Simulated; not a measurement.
We consider spinel ZnGa2O4, described by HSE06 (PAW).

Numerical settings: plane-wave cutoff 460 eV, 6×6×6 k mesh, Fermi–Dirac smearing 0.01 eV, scalar-relativistic PAW data made under PBE.

Computed at the level's own relaxed cell.

Problem. Estimate the equilibrium lattice constant a, band gap and smallest direct gap on the k points sampled that the calculation returns.

Solution. 
equilibrium lattice constant a: 8.336 Å
band gap: 4.38 eV (indirect)
smallest direct gap on the k points sampled: 4.59 eV

Measured, for comparison: lattice constant a 8.336 Å (temperature not stated, not corrected to a static lattice; as tabulated in Errandonea et al. (2009), arXiv:1005.0264). Computed (rounded) less measured: lattice constant a 0.0 % (inside the measured uncertainty).

Spin–orbit coupling is not included.

The computed numbers hold no vibrational or temperature effects.

Computing time: very roughly 60 core-minutes.
